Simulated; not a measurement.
**NS+ (singlet): the correlation ladder at distance N1–S2 = 1.531 Å, 6-31G**

How much of the correlation energy of NS+ (singlet) does each wave-function method recover here?

Method: 6-31G, core rule «outside noble gas», up to 6 orbitals frozen; program: unnamed code, Gaussian basis.

The runs, in order: UHF; CCSD(T) on RHF; CCSD(T) on UHF; BCCD(T) on RHF; CISD; CCSDT(Q) on RHF; CCSDT(Q) on UHF; CISDTQ; CCSDTQ on RHF; CCSDTQ on UHF; CASSCF and MRCISD+Q, 2 electrons in 2 orbitals; CASSCF and NEVPT2, 2 electrons in 2 orbitals; CASSCF and MRCISD+Q, 10 electrons in 8 orbitals; CASSCF and NEVPT2, 10 electrons in 8 orbitals; Full CI.

37 further runs of the same task are left out: 8 for a known fault of the program, 28 that didn't finish, 1 set aside as unsound or not needed. Runs told in other sessions of the task aren't counted.

## 1. The system

The geometry derives from a PBE0/def2-TZVP stationary point (not a proven minimum). One bond is set to the value named and the two fragments are kept rigid.

2 atoms, charge 1, spin multiplicity 1.

Atoms are counted from 1 here; the program's logs count them from 0.

Bond lengths: N1–S2 1.531 Å.

In the tables R marks a restricted determinant and U an unrestricted one; 'pair' is the active space of 2 electrons in 2 orbitals; 'valence' is the active space of 10 electrons in 8 orbitals; energies count from the table's Hartree-Fock row.

## 2. UHF

The input, in.yaml:

```yaml
crystal:
  periodic: [false, false, false]
  atoms:
    - {symbol: N, position_ang: [0.000000, 0.000000, 0.000000]}
    - {symbol: S, position_ang: [0.000000, 0.000000, 1.531000]}
basis:
  gaussian: {orbitals: 6-31G}
total_charge: 1
magnetization: {spin_polarized: true, initial_magnetization: 0}
hamiltonian: {xc: hf}
output: {orbitals: {seedname: orbitals}}
```

The run is started by

```bash
$ dft run in.yaml --threads 1 --pin off --events-out ev --progress --plain --max-ram 2393MiB
```

What it wrote:

```text
Functional definition: HF
  name "HF"
  cite "Fock, Z. Phys. 61, 126 (1930) doi:10.1007/BF01340294"
  parent pbe
  exchange = exact_x
  correlation = 0
272 factors; integrals over basis functions are off by at most 1.5e-4 eV
mean field evaluation 1: about -12280.6131 eV, gradient 2.7e1 eV
mean field evaluation 2: about -12280.7356 eV, gradient 2.7e1 eV
mean field evaluation 4: about -12284.3036 eV, gradient 1.5e0 eV
mean field evaluation 8: about -12284.3575 eV, gradient 1.1e-1 eV
mean field evaluation 16: about -12284.4612 eV, gradient 7.6e-1 eV
mean field evaluation 32: about -12284.5954 eV, gradient 1.4e-3 eV
mean field -12285.54593386 eV, -451.4854856273 hartree, gradient 2.3e-5 eV, S^2 1.175616; 3 other end points of the search recorded, 0 dependent functions left out
reference -12285.54593386 eV, -451.4854856273 hartree; 11, 11 occupied and 11, 11 virtual orbitals, 272 factors
Total energy: -12285.54593386 eV, -451.4854856273 hartree
```

It took 0.27 s on 1 thread of Arm Neoverse V1, shared host.

From the report: ⟨S²⟩ of the determinant 1.176 (pure singlet: 0.00). The determinant of HF (⟨S²⟩ 1.18) is far from a pure spin state, so its energy mixes those of several spin states; that is harmless only where they are near-degenerate.

The unrestricted solution breaks the spin symmetry, so the restricted determinant is unstable here.

## 3. CCSD(T) on RHF

in.yaml: that of step 2 with these lines changed.

```diff
@@ -8,4 +8,3 @@
 total_charge: 1
-magnetization: {spin_polarized: true, initial_magnetization: 0}
-hamiltonian: {xc: hf}
-output: {orbitals: {seedname: orbitals}}
+magnetization: {spin_polarized: false}
+correlation: {method: ccsd_t, electrons: outside_noble_gas}
```

Launched as before.

What it wrote:

```text
Functional definition: HF
  name "HF"
  cite "Fock, Z. Phys. 61, 126 (1930) doi:10.1007/BF01340294"
  parent pbe
  exchange = exact_x
  correlation = 0
272 factors; integrals over basis functions are off by at most 1.5e-4 eV
mean field evaluation 1: about -12280.6948 eV, gradient 3.9e1 eV
mean field evaluation 2: about -12280.7011 eV, gradient 3.9e1 eV
mean field evaluation 4: about -12284.3089 eV, gradient 2.1e0 eV
mean field evaluation 8: about -12284.3575 eV, gradient 6.2e-2 eV
mean field evaluation 16: about -12284.3332 eV, gradient 1.7e0 eV
a density is far from that of the atoms, so the factors are made again for it
301 factors; integrals over basis functions are off by at most 4.4e-5 eV
mean field evaluation 32: about -12284.3578 eV, gradient 6.2e-2 eV
mean field -12284.35780971 eV, -451.4418228701 hartree, gradient 2.6e-6 eV, S^2 0.000000; 1 other end points of the search recorded, 0 dependent functions left out; unrestricted orbitals would lower it
mean field evaluation 64: about -12284.3578 eV, gradient 1.1e-1 eV
mean field evaluation 96: about -12285.5461 eV, gradient 3.8e-2 eV
unrestricted determinant -12285.54609179 eV, -451.4854914311 hartree, S^2 1.1756
6 core orbitals not correlated: weight in the atoms' cores, before any rotation towards them, 1.000 or more for the frozen orbitals, at most 0.000 for the correlated occupied ones
reference -12284.35780971 eV, -451.4418228701 hartree; 5, 5 occupied and 11, 11 virtual orbitals, 301 factors
second order -6.99125486 eV of doubles, -0.00000000 eV of singles
cycle   1  -5.29856403 eV  change     1.7e0 eV  update   1.8e-1
cycle   2  -5.96186257 eV  change   -6.6e-1 eV  update   8.6e-2
cycle   3  -6.09215872 eV  change   -1.3e-1 eV  update   2.6e-2
cycle   4  -6.13038629 eV  change   -3.8e-2 eV  update   1.3e-2
cycle   5  -6.16356818 eV  change   -3.3e-2 eV  update   5.0e-3
cycle   6  -6.16091558 eV  change    2.7e-3 eV  update   8.6e-4
cycle   7  -6.16224265 eV  change   -1.3e-3 eV  update   3.0e-4
cycle   8  -6.16294864 eV  change   -7.1e-4 eV  update   8.9e-5
cycle   9  -6.16284586 eV  change    1.0e-4 eV  update   2.0e-5
cycle  10  -6.16285889 eV  change   -1.3e-5 eV  update   4.7e-6
cycle  11  -6.16285875 eV  change    1.3e-7 eV  update   1.2e-6
perturbative correction -0.29614867 eV, -0.0108832628 hartree
WARN: the results are in doubt because among natural orbitals full CI differs from the method by -0.126 eV
Total energy: -12290.81681713 eV, -451.6791870147 hartree
In doubt: among natural orbitals full CI differs from the method by -0.126 eV
```

Wall time 0.55 s (1 thread of Arm Neoverse V1, shared host).

From the report: correlation -6.4590 eV; T1 0.026; largest double amplitude 0.17. Mind the lines of doubt at the end of the log.

## 4. CCSD(T) on UHF

in.yaml: that of step 3 with these lines changed.

```diff
@@ -8,3 +8,3 @@
 total_charge: 1
-magnetization: {spin_polarized: false}
+magnetization: {spin_polarized: true, initial_magnetization: 0}
 correlation: {method: ccsd_t, electrons: outside_noble_gas}
```

Same command.

What it wrote:

```text
Functional definition: HF
  name "HF"
  cite "Fock, Z. Phys. 61, 126 (1930) doi:10.1007/BF01340294"
  parent pbe
  exchange = exact_x
  correlation = 0
272 factors; integrals over basis functions are off by at most 1.5e-4 eV
mean field evaluation 1: about -12280.6131 eV, gradient 2.7e1 eV
mean field evaluation 2: about -12280.7356 eV, gradient 2.7e1 eV
mean field evaluation 4: about -12284.3036 eV, gradient 1.5e0 eV
mean field evaluation 8: about -12284.3575 eV, gradient 1.1e-1 eV
mean field evaluation 16: about -12284.6341 eV, gradient 1.8e0 eV
mean field evaluation 32: about -12284.5866 eV, gradient 3.8e-1 eV
mean field evaluation 64: about -12284.3576 eV, gradient 5.2e-4 eV
mean field evaluation 96: about -12285.5456 eV, gradient 1.8e-1 eV
mean field evaluation 128: about -12277.5893 eV, gradient 2.3e1 eV
mean field evaluation 160: about -12281.3530 eV, gradient 1.3e-3 eV
mean field evaluation 192: about -12280.9208 eV, gradient 2.8e-4 eV
mean field evaluation 224: about -12284.5941 eV, gradient 1.5e-2 eV
mean field -12285.54593386 eV, -451.4854856273 hartree, gradient 2.8e-6 eV, S^2 1.175617; 6 other end points of the search recorded, 0 dependent functions left out
determinant -12285.54593386 eV, -451.4854856273 hartree, with singles and doubles -12290.56267242 eV, -451.6698473690 hartree
determinant -12284.59543554 eV, -451.4505554583 hartree, with singles and doubles -12290.62501434 eV, -451.6721383920 hartree
determinant -12285.54593386 eV, -451.4854856273 hartree, with singles and doubles -12290.59203941 eV, -451.6709265860 hartree
determinant -12284.59543554 eV, -451.4505554583 hartree, with singles and doubles -12290.64692636 eV, -451.6729436440 hartree
6 core orbitals not correlated: weight in the atoms' cores, before any rotation towards them, 1.000 or more for the frozen orbitals, at most 0.000 for the correlated occupied ones
reference -12284.59543554 eV, -451.4505554583 hartree; 5, 5 occupied and 11, 11 virtual orbitals, 272 factors
second order -4.71067066 eV of doubles, -0.00000000 eV of singles
cycle   1  -6.05148884 eV  change    2.0e-6 eV  update   2.6e-6
perturbative correction -0.19097305 eV, -0.0070181302 hartree
WARN: the results are in doubt because among natural orbitals full CI differs from the method by -0.091 eV
Total energy: -12290.83789744 eV, -451.6799617016 hartree
In doubt: among natural orbitals full CI differs from the method by -0.091 eV
```

Wall time 0.87 s (1 thread of Arm Neoverse V1, shared host).

From the report: ⟨S²⟩ of the determinant 0.641 (pure singlet: 0.00); correlation -6.2425 eV; T1 0.126; largest double amplitude 0.21. The determinant of CCSD(T) (⟨S²⟩ 0.64) is far from a pure spin state, so its energy mixes those of several spin states; high orders of coupled cluster remove much of that, low ones don't. The program marks this result as in doubt; its last lines say why.

## 5. BCCD(T) on RHF

in.yaml: that of step 4 with these lines changed.

```diff
@@ -8,3 +8,3 @@
 total_charge: 1
-magnetization: {spin_polarized: true, initial_magnetization: 0}
-correlation: {method: ccsd_t, electrons: outside_noble_gas}
+magnetization: {spin_polarized: false}
+correlation: {method: bccd_t, electrons: outside_noble_gas}
```

Same command.

What it wrote:

```text
Functional definition: HF
  name "HF"
  cite "Fock, Z. Phys. 61, 126 (1930) doi:10.1007/BF01340294"
  parent pbe
  exchange = exact_x
  correlation = 0
272 factors; integrals over basis functions are off by at most 1.5e-4 eV
mean field evaluation 1: about -12280.6948 eV, gradient 3.9e1 eV
mean field evaluation 2: about -12280.7011 eV, gradient 3.9e1 eV
mean field evaluation 4: about -12284.3089 eV, gradient 2.1e0 eV
mean field evaluation 8: about -12284.3575 eV, gradient 6.2e-2 eV
mean field evaluation 16: about -12284.3332 eV, gradient 1.7e0 eV
a density is far from that of the atoms, so the factors are made again for it
301 factors; integrals over basis functions are off by at most 4.4e-5 eV
mean field evaluation 32: about -12284.3578 eV, gradient 6.2e-2 eV
mean field -12284.35780971 eV, -451.4418228701 hartree, gradient 2.6e-6 eV, S^2 0.000000; 1 other end points of the search recorded, 0 dependent functions left out; unrestricted orbitals would lower it
mean field evaluation 64: about -12284.3578 eV, gradient 1.1e-1 eV
mean field evaluation 96: about -12285.5461 eV, gradient 3.8e-2 eV
unrestricted determinant -12285.54609179 eV, -451.4854914311 hartree, S^2 1.1756
6 core orbitals not correlated: weight in the atoms' cores, before any rotation towards them, 1.000 or more for the frozen orbitals, at most 0.000 for the correlated occupied ones
reference -12284.35780971 eV, -451.4418228701 hartree; 5, 5 occupied and 11, 11 virtual orbitals, 301 factors
second order -6.99125486 eV of doubles, -0.00000000 eV of singles
cycle   1  -5.10296389 eV  change     1.9e0 eV  update   1.8e-1
cycle   2  -5.83559470 eV  change   -7.3e-1 eV  update   1.3e-1
cycle   3  -6.01160165 eV  change   -1.8e-1 eV  update   3.7e-2
cycle   4  -6.06509208 eV  change   -5.3e-2 eV  update   1.9e-2
cycle   5  -6.11682975 eV  change   -5.2e-2 eV  update   7.0e-3
cycle   6  -6.11223620 eV  change    4.6e-3 eV  update   1.3e-3
cycle   7  -6.11323551 eV  change   -1.0e-3 eV  update   4.3e-4
cycle   8  -6.11470002 eV  change   -1.5e-3 eV  update   1.8e-4
cycle   9  -6.11451813 eV  change    1.8e-4 eV  update   3.4e-5
cycle  10  -6.11452327 eV  change   -5.1e-6 eV  update   9.2e-6
cycle  11  -6.11452434 eV  change   -1.1e-6 eV  update   2.0e-6
perturbative correction -0.35146258 eV, -0.0129160116 hartree
WARN: the results are in doubt because among natural orbitals full CI differs from the method by -0.128 eV
Total energy: -12290.82379663 eV, -451.6794435064 hartree
In doubt: among natural orbitals full CI differs from the method by -0.128 eV
```

Wall time 0.57 s (1 thread of Arm Neoverse V1, shared host).

From the report: correlation -6.4660 eV; largest double amplitude 0.17. Mind the lines of doubt at the end of the log.

## 6. CISD

in.yaml: that of step 5 with these lines changed.

```diff
@@ -8,3 +8,2 @@
 total_charge: 1
-magnetization: {spin_polarized: false}
-correlation: {method: bccd_t, electrons: outside_noble_gas}
+correlation: {active_space: {ras: {orbitals: [5, 0, 11], electrons: 10, max_holes: 2, max_particles: 2}, fixed_orbitals: true}}
```

The command is unchanged.

What it wrote:

```text
Functional definition: HF
  name "HF"
  cite "Fock, Z. Phys. 61, 126 (1930) doi:10.1007/BF01340294"
  parent pbe
  exchange = exact_x
  correlation = 0
272 factors; integrals over basis functions are off by at most 1.5e-4 eV
mean field evaluation 1: about -12280.6948 eV, gradient 3.9e1 eV
mean field evaluation 2: about -12280.7011 eV, gradient 3.9e1 eV
mean field evaluation 4: about -12284.3089 eV, gradient 2.1e0 eV
mean field evaluation 8: about -12284.3575 eV, gradient 6.2e-2 eV
a density is far from that of the atoms, so the factors are made again for it
301 factors; integrals over basis functions are off by at most 4.4e-5 eV
mean field evaluation 16: about -12284.3578 eV, gradient 2.0e-6 eV
mean field -12284.35780971 eV, -451.4418228701 hartree, gradient 2.6e-6 eV, S^2 0.000000; 1 other end points of the search recorded, 0 dependent functions left out
reference -12284.35780971 eV, -451.4418228701 hartree; 11, 11 occupied and 11, 11 virtual orbitals, 301 factors
state -12289.95443493 eV, -451.6474950532 hartree
Total energy: -12289.95443493 eV, -451.6474950532 hartree
```

It took 0.39 s on 1 thread of Arm Neoverse V1, shared host.

From the report: 1,206 determinants.

## 7. CCSDT(Q) on RHF

in.yaml: that of step 6 with these lines changed.

```diff
@@ -8,2 +8,3 @@
 total_charge: 1
-correlation: {active_space: {ras: {orbitals: [5, 0, 11], electrons: 10, max_holes: 2, max_particles: 2}, fixed_orbitals: true}}
+magnetization: {spin_polarized: false}
+correlation: {method: ccsdt_q, electrons: outside_noble_gas}
```

Launched as before.

What it wrote:

```text
Functional definition: HF
  name "HF"
  cite "Fock, Z. Phys. 61, 126 (1930) doi:10.1007/BF01340294"
  parent pbe
  exchange = exact_x
  correlation = 0
457 factors; integrals over basis functions are off by at most 3.3e-8 eV
mean field evaluation 1: about -12280.6956 eV, gradient 3.9e1 eV
mean field evaluation 2: about -12280.7016 eV, gradient 3.9e1 eV
mean field evaluation 4: about -12284.3092 eV, gradient 2.1e0 eV
mean field evaluation 8: about -12284.3578 eV, gradient 6.2e-2 eV
mean field evaluation 16: about -12284.3342 eV, gradient 1.7e0 eV
mean field -12284.35782147 eV, -451.4418233024 hartree, gradient 2.9e-6 eV, S^2 0.000000; 0 other end points of the search recorded, 0 dependent functions left out; unrestricted orbitals would lower it
mean field evaluation 32: about -12285.5461 eV, gradient 1.7e-2 eV
mean field evaluation 64: about -12284.5957 eV, gradient 1.4e-3 eV
unrestricted determinant -12285.54610514 eV, -451.4854919218 hartree, S^2 1.1756
6 core orbitals not correlated: weight in the atoms' cores, before any rotation towards them, 1.000 or more for the frozen orbitals, at most 0.000 for the correlated occupied ones
reference -12284.35782147 eV, -451.4418233024 hartree; 5, 5 occupied and 11, 11 virtual orbitals, 457 factors
second order -6.99126443 eV of doubles, -0.00000000 eV of singles
cycle   1  -5.29857038 eV  change     1.7e0 eV  update   1.9e-1
cycle   2  -6.07307915 eV  change   -7.7e-1 eV  update   1.5e-1
cycle   3  -6.29655941 eV  change   -2.2e-1 eV  update   3.1e-2
cycle   4  -6.42280496 eV  change   -1.3e-1 eV  update   1.8e-2
cycle   5  -6.44749568 eV  change   -2.5e-2 eV  update   6.8e-3
cycle   6  -6.45338596 eV  change   -5.9e-3 eV  update   2.1e-3
cycle   7  -6.45215408 eV  change    1.2e-3 eV  update   7.3e-4
cycle   8  -6.45282962 eV  change   -6.8e-4 eV  update   2.5e-4
cycle   9  -6.45317828 eV  change   -3.5e-4 eV  update   9.0e-5
cycle  10  -6.45306554 eV  change    1.1e-4 eV  update   3.2e-5
cycle  11  -6.45305303 eV  change    1.3e-5 eV  update   1.2e-5
cycle  12  -6.45306284 eV  change   -9.8e-6 eV  update   4.6e-6
cycle  13  -6.45304870 eV  change    1.4e-5 eV  update   2.0e-6
cycle  14  -6.45305327 eV  change   -4.6e-6 eV  update   6.6e-7
cycle  15  -6.45305284 eV  change    4.2e-7 eV  update   2.2e-7
perturbative correction -0.11176744 eV, -0.0041073778 hartree
Total energy: -12290.92264176 eV, -451.6830759981 hartree
```

It took 1 s on 1 thread of Arm Neoverse V1, shared host.

From the report: correlation -6.5648 eV; T1 0.021; largest double amplitude 0.18.

## 8. CCSDT(Q) on UHF

in.yaml: that of step 7 with these lines changed.

```diff
@@ -8,3 +8,3 @@
 total_charge: 1
-magnetization: {spin_polarized: false}
+magnetization: {spin_polarized: true, initial_magnetization: 0}
 correlation: {method: ccsdt_q, electrons: outside_noble_gas}
```

Same command.

What it wrote:

```text
Functional definition: HF
  name "HF"
  cite "Fock, Z. Phys. 61, 126 (1930) doi:10.1007/BF01340294"
  parent pbe
  exchange = exact_x
  correlation = 0
457 factors; integrals over basis functions are off by at most 3.3e-8 eV
mean field evaluation 1: about -12280.6129 eV, gradient 2.7e1 eV
mean field evaluation 2: about -12280.7358 eV, gradient 2.7e1 eV
mean field evaluation 4: about -12284.3039 eV, gradient 1.5e0 eV
mean field evaluation 8: about -12284.3578 eV, gradient 1.1e-1 eV
mean field evaluation 16: about -12284.6343 eV, gradient 1.8e0 eV
mean field evaluation 32: about -12284.5868 eV, gradient 3.8e-1 eV
mean field evaluation 64: about -12284.3578 eV, gradient 4.5e-4 eV
mean field evaluation 96: about -12285.5433 eV, gradient 5.2e-1 eV
mean field evaluation 128: about -12284.5956 eV, gradient 2.2e-2 eV
mean field evaluation 160: about -12281.3417 eV, gradient 5.9e-1 eV
mean field evaluation 192: about -12280.9184 eV, gradient 9.9e-2 eV
mean field evaluation 224: about -12280.9210 eV, gradient 2.6e-4 eV
mean field -12285.54610515 eV, -451.4854919219 hartree, gradient 2.8e-6 eV, S^2 1.175583; 6 other end points of the search recorded, 0 dependent functions left out
determinant -12285.54610515 eV, -451.4854919219 hartree, with singles and doubles -12290.56290761 eV, -451.6698560120 hartree
determinant -12284.59568216 eV, -451.4505645215 hartree, with singles and doubles -12290.62521778 eV, -451.6721458685 hartree
determinant -12285.54610515 eV, -451.4854919219 hartree, with singles and doubles -12290.59226771 eV, -451.6709349758 hartree
determinant -12284.59568216 eV, -451.4505645215 hartree, with singles and doubles -12290.64712866 eV, -451.6729510783 hartree
6 core orbitals not correlated: weight in the atoms' cores, before any rotation towards them, 1.000 or more for the frozen orbitals, at most 0.000 for the correlated occupied ones
reference -12284.59568216 eV, -451.4505645215 hartree; 5, 5 occupied and 11, 11 virtual orbitals, 457 factors
second order -4.71077007 eV of doubles, -0.00000000 eV of singles
cycle   1  -4.44425600 eV  change    2.7e-1 eV  update   2.0e-1
cycle   2  -5.24465545 eV  change   -8.0e-1 eV  update   1.0e-1
cycle   3  -6.13852901 eV  change   -8.9e-1 eV  update   9.2e-2
cycle   4  -6.27579364 eV  change   -1.4e-1 eV  update   3.8e-2
cycle   5  -6.16361092 eV  change    1.1e-1 eV  update   1.8e-2
cycle   6  -6.23930372 eV  change   -7.6e-2 eV  update   6.4e-3
cycle   7  -6.23896958 eV  change    3.3e-4 eV  update   3.2e-3
cycle   8  -6.22874640 eV  change    1.0e-2 eV  update   1.3e-3
cycle   9  -6.23328653 eV  change   -4.5e-3 eV  update   7.5e-4
cycle  10  -6.23436527 eV  change   -1.1e-3 eV  update   3.6e-4
cycle  11  -6.23353509 eV  change    8.3e-4 eV  update   1.6e-4
cycle  12  -6.23353362 eV  change    1.5e-6 eV  update   6.7e-5
cycle  13  -6.23352050 eV  change    1.3e-5 eV  update   3.0e-5
cycle  14  -6.23352363 eV  change   -3.1e-6 eV  update   1.5e-5
cycle  15  -6.23350922 eV  change    1.4e-5 eV  update   5.3e-6
cycle  16  -6.23349968 eV  change    9.5e-6 eV  update   2.4e-6
cycle  17  -6.23350009 eV  change   -4.1e-7 eV  update   1.1e-6
perturbative correction -0.09288847 eV, -0.0034135883 hartree
Total energy: -12290.92207072 eV, -451.6830550129 hartree
```

Run time: 4.1 s. Hardware: 1 thread of Arm Neoverse V1, shared host.

From the report: ⟨S²⟩ of the determinant 0.641 (pure singlet: 0.00); correlation -6.3264 eV; T1 0.119; largest double amplitude 0.21. The determinant of CCSDT(Q) (⟨S²⟩ 0.64) is far from a pure spin state, so its energy mixes those of several spin states; high orders of coupled cluster remove much of that, low ones don't.

## 9. CISDTQ

The input, in.yaml:

```yaml
crystal:
  periodic: [false, false, false]
  atoms:
    - {symbol: N, position_ang: [0.000000, 0.000000, 0.000000]}
    - {symbol: S, position_ang: [0.000000, 0.000000, 1.531000]}
basis:
  gaussian: {orbitals: 6-31G}
total_charge: 1
correlation: {active_space: {ras: {orbitals: [5, 0, 11], electrons: 10, max_holes: 4, max_particles: 4}, fixed_orbitals: true}}
```

Same command.

What it wrote:

```text
Functional definition: HF
  name "HF"
  cite "Fock, Z. Phys. 61, 126 (1930) doi:10.1007/BF01340294"
  parent pbe
  exchange = exact_x
  correlation = 0
272 factors; integrals over basis functions are off by at most 1.5e-4 eV
mean field evaluation 1: about -12280.6948 eV, gradient 3.9e1 eV
mean field evaluation 2: about -12280.7011 eV, gradient 3.9e1 eV
mean field evaluation 4: about -12284.3089 eV, gradient 2.1e0 eV
mean field evaluation 8: about -12284.3575 eV, gradient 6.2e-2 eV
a density is far from that of the atoms, so the factors are made again for it
301 factors; integrals over basis functions are off by at most 4.4e-5 eV
mean field evaluation 16: about -12284.3578 eV, gradient 2.0e-6 eV
mean field -12284.35780971 eV, -451.4418228701 hartree, gradient 2.6e-6 eV, S^2 0.000000; 1 other end points of the search recorded, 0 dependent functions left out
reference -12284.35780971 eV, -451.4418228701 hartree; 11, 11 occupied and 11, 11 virtual orbitals, 301 factors
state -12290.82672414 eV, -451.6795510906 hartree
Total energy: -12290.82672414 eV, -451.6795510906 hartree
```

Wall time 1.6 s (1 thread of Arm Neoverse V1, shared host).

From the report: 139,540 determinants.

(Part 1 of 2 ends here.)
